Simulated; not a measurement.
**SiH4 (singlet): correlated methods under varied settings at distance Si1–H5 = 2.075 Å**

What do other methods and options give for SiH4 (singlet) at this geometry, and how long do they take?

Method: the settings change from run to run; program: unnamed code, Gaussian basis.

18 further runs of the same task are left out: 2 for a mislabelled method, 12 that didn't finish, 4 set aside as unsound or not needed.

### Step 1. What is computed

The geometry derives from a PBE0/def2-TZVP stationary point (not a proven minimum). One bond is set to the value named and the two fragments are kept rigid.

5 atoms, charge 0, spin multiplicity 1.

Atoms are counted from 1 here; the program's logs count them from 0.

Bond lengths: Si1–H2 1.485 Å, Si1–H3 1.485 Å, Si1–H4 1.485 Å. Angles: H2–Si1–H3 109.5°, H2–Si1–H4 109.5°, H3–Si1–H4 109.5°.

### Step 2. FCI/STO-3G

in.yaml reads:

```yaml
crystal:
  periodic: [false, false, false]
  atoms:
    - {symbol: Si, position_ang: [-0.010713, 0.010731, 0.010647]}
    - {symbol: H, position_ang: [0.845137, 0.869476, 0.867478]}
    - {symbol: H, position_ang: [-0.870265, -0.843692, 0.868092]}
    - {symbol: H, position_ang: [-0.865443, 0.866266, -0.850503]}
    - {symbol: H, position_ang: [1.189089, -1.191063, -1.181741]}
basis:
  gaussian: {orbitals: STO-3G}
correlation: {method: fci, electrons: valence}
scf: {lower_state_search: light}
output: {forces: true}
```

On the command line:

```
> dft run in.yaml --threads 1 --pin off --events-out ev --progress --plain --max-ram 2393MiB
```

Standard output:

```text
Functional definition: HF
  name "HF"
  cite "Fock, Z. Phys. 61, 126 (1930) doi:10.1007/BF01340294"
  parent pbe
  exchange = exact_x
  correlation = 0
202 factors; integrals over basis functions are off by at most 2.7e-8 eV
mean field evaluation 1: about -7830.6382 eV, gradient 1.0e1 eV
mean field evaluation 2: about -7830.6241 eV, gradient 1.0e1 eV
mean field evaluation 4: about -7831.2490 eV, gradient 4.9e-1 eV
mean field evaluation 8: about -7831.2495 eV, gradient 2.7e-5 eV
mean field -7831.24953945 eV, -287.7931123631 hartree, gradient 7.8e-7 eV, S^2 0.000000; 0 other end points of the search recorded, 0 dependent functions left out; unrestricted orbitals would lower it
5 core orbitals not correlated: weight in the atoms' cores, before any rotation towards them, 1.000 or more for the frozen orbitals, at most 0.000 for the correlated occupied ones
reference -7831.24953945 eV, -287.7931123631 hartree; 4, 4 occupied and 4, 4 virtual orbitals, 202 factors
state -7833.99689239 eV, -287.8940757214 hartree
the calculation of the forces begins
mean field evaluation 16: about -7831.2712 eV, gradient 6.9e-2 eV
Total energy: -7833.99689239 eV, -287.8940757214 hartree
Atom 0 at    -0.010713     0.010731     0.010647 Å, force     2.195426    -2.199071    -2.181878 eV/Å
Atom 1 at     0.845137     0.869476     0.867478 Å, force    -0.466035    -0.497204    -0.496013 eV/Å
Atom 2 at    -0.870265    -0.843692     0.868092 Å, force     0.497633     0.465209    -0.496358 eV/Å
Atom 3 at    -0.865443     0.866266    -0.850503 Å, force     0.494932    -0.495409     0.469112 eV/Å
Atom 4 at     1.189089    -1.191063    -1.181741 Å, force    -2.721956     2.726475     2.705136 eV/Å
Dipole moment:    -0.024047     0.024087     0.023899 e Å
```

Wall time 0.24 s (1 thread of Intel Xeon 6975P-C, shared host).

From the report: 2,500 determinants, symmetry A'.

### Step 3. HF/def2-mTZVP

Changes to in.yaml since step 2:

```diff
@@ -9,5 +9,6 @@
 basis:
-  gaussian: {orbitals: STO-3G}
-correlation: {method: fci, electrons: valence}
-scf: {lower_state_search: light}
-output: {forces: true}
+  gaussian: {orbitals: def2-mTZVP}
+magnetization: {spin_polarized: true, initial_magnetization: 0}
+hamiltonian: {xc: hf}
+scf: {lower_state_search: off}
+output: {orbitals: {seedname: orbitals}}
```

Launched as before.

Standard output:

```text
Functional definition: HF
  name "HF"
  cite "Fock, Z. Phys. 61, 126 (1930) doi:10.1007/BF01340294"
  parent pbe
  exchange = exact_x
  correlation = 0
these checks for a lower state are left out or cut short: stability, starts, cluster_reference, orbital_swaps, neighbouring_geometries, increment
329 factors; integrals over basis functions are off by at most 7.3e-4 eV
mean field evaluation 1: about -7922.8281 eV, gradient 6.7e0 eV
mean field evaluation 2: about -7922.8279 eV, gradient 6.7e0 eV
mean field evaluation 4: about -7923.3902 eV, gradient 2.6e-1 eV
mean field evaluation 8: about -7923.3907 eV, gradient 2.4e-7 eV
mean field -7923.39066969 eV, -291.1792364441 hartree, gradient 1.8e-6 eV, S^2 0.000000; 0 other end points of the search recorded, 0 dependent functions left out
reference -7923.39066969 eV, -291.1792364441 hartree; 9, 9 occupied and 25, 25 virtual orbitals, 329 factors
Total energy: -7923.39066969 eV, -291.1792364441 hartree
Checks for a lower state left out: stability, starts, cluster_reference, orbital_swaps, neighbouring_geometries, increment
```

Wall time 0.09 s (1 thread of Intel Xeon 6975P-C, shared host).

From the report: ⟨S²⟩ of the determinant 0.000 (pure singlet: 0.00).

### Step 4. BCCD on RHF/cc-pVDZ

Changes to in.yaml since step 3:

```diff
@@ -9,6 +9,5 @@
 basis:
-  gaussian: {orbitals: def2-mTZVP}
-magnetization: {spin_polarized: true, initial_magnetization: 0}
-hamiltonian: {xc: hf}
-scf: {lower_state_search: off}
-output: {orbitals: {seedname: orbitals}}
+  gaussian: {orbitals: cc-pVDZ}
+magnetization: {spin_polarized: false}
+correlation: {method: bccd, electrons: outside_noble_gas}
+accuracy: high
```

Same command.

Standard output, shortened:

```text
Functional definition: HF
  name "HF"
  cite "Fock, Z. Phys. 61, 126 (1930) doi:10.1007/BF01340294"
  parent pbe
[...]
831 factors; integrals over basis functions are off by at most 3.3e-9 eV
[...]
mean field -7923.49618706 eV, -291.1831141357 hartree, gradient 1.1e-8 eV, S^2 0.000000; 0 other end points of the search recorded, 0 dependent functions left out
5 core orbitals not correlated: weight in the atoms' cores, before any rotation towards them, 1.000 or more for the frozen orbitals, at most 0.000 for the correlated occupied ones
reference -7923.49618706 eV, -291.1831141357 hartree; 4, 4 occupied and 29, 29 virtual orbitals, 831 factors
second order -3.22485547 eV of doubles, -0.00000000 eV of singles
cycle   1  -3.88439963 eV  change   -6.6e-1 eV  update   6.7e-2
[...]
cycle  19  -4.16362758 eV  change  -9.1e-11 eV  update  3.4e-10
Total energy: -7927.65981464 eV, -291.3361246272 hartree
```

Wall time 0.54 s (1 thread of Intel Xeon 6975P-C, shared host).

From the report: correlation -4.1636 eV; largest double amplitude 0.14.

### Step 5. BCCD on UHF/cc-pVDZ

Changes to in.yaml since step 4:

```diff
@@ -10,4 +10,4 @@
   gaussian: {orbitals: cc-pVDZ}
-magnetization: {spin_polarized: false}
+magnetization: {spin_polarized: true, initial_magnetization: 0}
 correlation: {method: bccd, electrons: outside_noble_gas}
-accuracy: high
+output: {forces: true}
```

The command is unchanged.

Standard output, shortened:

```text
Functional definition: HF
  name "HF"
  cite "Fock, Z. Phys. 61, 126 (1930) doi:10.1007/BF01340294"
  parent pbe
[...]
353 factors; integrals over basis functions are off by at most 1.4e-3 eV
[...]
mean field -7923.49616548 eV, -291.1831133428 hartree, gradient 1.7e-6 eV, S^2 0.000000; 2 other end points of the search recorded, 0 dependent functions left out
5 core orbitals not correlated: weight in the atoms' cores, before any rotation towards them, 1.000 or more for the frozen orbitals, at most 0.000 for the correlated occupied ones
reference -7923.49616548 eV, -291.1831133428 hartree; 4, 4 occupied and 29, 29 virtual orbitals, 353 factors
second order -3.22479577 eV of doubles, -0.00000000 eV of singles
cycle   1  -3.88440531 eV  change   -6.6e-1 eV  update   6.7e-2
[...]
cycle  11  -4.16364139 eV  change    4.0e-8 eV  update   1.6e-7
[...]
Total energy: -7927.65980687 eV, -291.3361243417 hartree
Atom 0 at    -0.010713     0.010731     0.010647 Å, force     1.676918    -1.679702    -1.666570 eV/Å
Atom 1 at     0.845137     0.869476     0.867478 Å, force     0.148144    -0.040836    -0.040215 eV/Å
Atom 2 at    -0.870265    -0.843692     0.868092 Å, force     0.040629    -0.148212    -0.040176 eV/Å
Atom 3 at    -0.865443     0.866266    -0.850503 Å, force     0.040938    -0.041044    -0.147885 eV/Å
Atom 4 at     1.189089    -1.191063    -1.181741 Å, force    -1.906628     1.909794     1.894847 eV/Å
Dipole moment:    -0.094086     0.094242     0.093505 e Å
```

Wall time 1.1 s (1 thread of Intel Xeon 6975P-C, shared host).

From the report: ⟨S²⟩ of the determinant 0.000 (pure singlet: 0.00); correlation -4.1636 eV; largest double amplitude 0.14.

### Step 6. MRCISD+Q(relaxed)(2,5)/cc-pVDZ

Changes to in.yaml since step 5:

```diff
@@ -10,4 +10,2 @@
   gaussian: {orbitals: cc-pVDZ}
-magnetization: {spin_polarized: true, initial_magnetization: 0}
-correlation: {method: bccd, electrons: outside_noble_gas}
-output: {forces: true}
+correlation: {method: fic_mrcisd_q_relaxed, electrons: outside_noble_gas, active_space: {window: {electrons: 2, orbitals: 5}, states: [{multiplicity: 1, weights: [1, 1, 1]}], root: 2}}
```

The command is unchanged.

Standard output, shortened:

```text
Functional definition: HF
  name "HF"
  cite "Fock, Z. Phys. 61, 126 (1930) doi:10.1007/BF01340294"
  parent pbe
[...]
709 factors; integrals over basis functions are off by at most 2.0e-7 eV
[...]
mean field -7923.49618704 eV, -291.1831141350 hartree, gradient 2.9e-6 eV, S^2 0.000000; 0 other end points of the search recorded, 0 dependent functions left out
reference -7923.49618704 eV, -291.1831141350 hartree; 9, 9 occupied and 29, 29 virtual orbitals, 709 factors
state -7924.21231339 eV, -291.2094312929 hartree
state -7915.63235953 eV, -290.8941238043 hartree
state -7915.48764976 eV, -290.8888058183 hartree
contracted CI cycle   1: correlation 0.00000000 eV, 0.0000000000 hartree, residual 1.39e1 eV
contracted CI cycle   2: correlation -3.23980466 eV, -0.1190606252 hartree, residual 2.21e0 eV
[...]
contracted CI cycle   6: correlation -3.56332364 eV, -0.1309497283 hartree, residual 6.06e-2 eV
contracted CI cycle   7: correlation -3.56346689 eV, -0.1309549930 hartree, residual 3.20e-2 eV
contracted CI cycle   8: correlation -3.56349905 eV, -0.1309561748 hartree, residual 1.65e-2 eV
contracted CI cycle   9: correlation -3.56350515 eV, -0.1309563989 hartree, residual 7.82e-3 eV
contracted CI cycle  10: correlation -3.56350636 eV, -0.1309564432 hartree, residual 4.25e-3 eV
contracted CI cycle  11: correlation -3.56350609 eV, -0.1309564334 hartree, residual 3.27e-3 eV
contracted CI cycle  12: correlation -3.56350633 eV, -0.1309564422 hartree, residual 2.37e-3 eV
contracted CI cycle  13: correlation -3.56350643 eV, -0.1309564458 hartree, residual 8.14e-4 eV
contracted CI cycle  14: correlation -3.56350644 eV, -0.1309564463 hartree, residual 3.11e-4 eV
state -7915.48764976 eV, -290.8888058183 hartree; corrected -7919.40515220 eV, -291.0327713778 hartree
Total energy: -7919.40515220 eV, -291.0327713778 hartree
```

It took 1.9 s on 1 thread of Intel Xeon 6975P-C, shared host.

From the report: 25 determinants; active occupations (of the averaged states) 1.31, 0.34, 0.33, 0.01, 0.00.

### Step 7. CCSDT(Q)/B on UHF/cc-pVDZ

Changes to in.yaml since step 6:

```diff
@@ -9,3 +9,5 @@
 basis:
-  gaussian: {orbitals: cc-pVDZ}
-correlation: {method: fic_mrcisd_q_relaxed, electrons: outside_noble_gas, active_space: {window: {electrons: 2, orbitals: 5}, states: [{multiplicity: 1, weights: [1, 1, 1]}], root: 2}}
+  gaussian: {orbitals: cc-pVDZ, point_charges: [{charge: 1.00, position_ang: [5.678, -0.557, -0.477]}]}
+magnetization: {spin_polarized: true, initial_magnetization: 0}
+correlation: {method: ccsdt_q_b, electrons: valence}
+accuracy: high
```

Launched as before.

Standard output, shortened:

```text
Functional definition: HF
  name "HF"
  cite "Fock, Z. Phys. 61, 126 (1930) doi:10.1007/BF01340294"
  parent pbe
[...]
831 factors; integrals over basis functions are off by at most 3.1e-9 eV
[...]
mean field -7923.60613433 eV, -291.1871546234 hartree, gradient 3.1e-8 eV, S^2 0.000000; 2 other end points of the search recorded, 0 dependent functions left out
5 core orbitals not correlated: weight in the atoms' cores, before any rotation towards them, 1.000 or more for the frozen orbitals, at most 0.000 for the correlated occupied ones
reference -7923.60613433 eV, -291.1871546234 hartree; 4, 4 occupied and 29, 29 virtual orbitals, 831 factors
second order -3.20887230 eV of doubles, -0.00000000 eV of singles
cycle   1  -3.85535474 eV  change   -6.5e-1 eV  update   7.1e-2
[...]
cycle  20  -4.25251011 eV  change   1.2e-10 eV  update  2.5e-10
perturbative correction -0.00240102 eV, -0.0000882357 hartree
Total energy: -7927.86104545 eV, -291.3435197232 hartree
```

Wall time 7.5 s (1 thread of Intel Xeon 6975P-C, shared host); peak memory 0.33 GiB.

From the report: ⟨S²⟩ of the determinant 0.000 (pure singlet: 0.00); correlation -4.2549 eV; T1 0.015; largest double amplitude 0.15.

### Step 8. All runs side by side

Where basis and cores are those of an earlier RCCSDT(Q)/cc-pVDZ run (-7927.7759 eV), and the state is the same kind, the miss against it is given.

```csv
level,correlated,functions,energy (eV),from RCCSDT(Q) (meV),time
FCI/STO-3G,valence,13,-7833.9969,,0.24 s
HF/def2-mTZVP,,34,-7923.3907,,0.09 s
BCCD on RHF/cc-pVDZ,outside noble gas,38,-7927.6598,116.1,0.54 s
BCCD on UHF/cc-pVDZ,outside noble gas,38,-7927.6598,116.1,1.1 s
"MRCISD+Q(relaxed)(2,5)/cc-pVDZ (excited root 2 of an average)",outside noble gas,38,-7919.4052,,1.9 s
CCSDT(Q)/B on UHF/cc-pVDZ (beside a point charge),valence,38,-7927.8610,,7.5 s
```

### Step 9. Results

```
quantity                                                     value
    runs                                                         6
quickest                                     HF/def2-mTZVP, 0.09 s
 slowest  CCSDT(Q)/B on UHF/cc-pVDZ (beside a point charge), 7.5 s
```

**Reading.** Total energies in different bases, with other cores or another treatment of relativity can't be set against each other. CCSDT(Q)/B on UHF/cc-pVDZ (beside a point charge) took 84 times as long as HF/def2-mTZVP; the jobs differ in more than the method. Among the correlated runs with a miss given, it spans +116 to +116 meV.
